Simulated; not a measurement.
We consider rock-salt BaO, described by r²SCAN (PAW).

Numerical settings: plane-wave cutoff 500 eV, 10×10×10 k mesh, gaussian smearing 0.02 eV, scalar-relativistic PAW data made under PBE.

Computed at the level's own relaxed cell.

Q: Give the computed volume per atom, equilibrium lattice constant a and band gap.

A: 
- volume per atom: 21.30 Å³/atom
- equilibrium lattice constant a: 5.544 Å
- band gap: 2.38 eV (on the SCF k mesh)

Measured, for comparison: band gap 4.4 eV (temperature not stated, not corrected to a static lattice; as tabulated in Abedi et al. (2022), arXiv:2211.14644); equilibrium volume per atom 21.25 Å³/atom, lattice constant a 5.54 Å (300 K, not corrected to a static lattice; as tabulated in Santana et al. (2016), arXiv:1608.06321). Computed (rounded) less measured: equilibrium volume per atom +0.2 %, lattice constant a +0.1 %.

Spin–orbit coupling is not included.

The computed numbers hold no vibrational or temperature effects.

Cost on a shared machine: very roughly 18 core-seconds.

The program is a first-principles code.
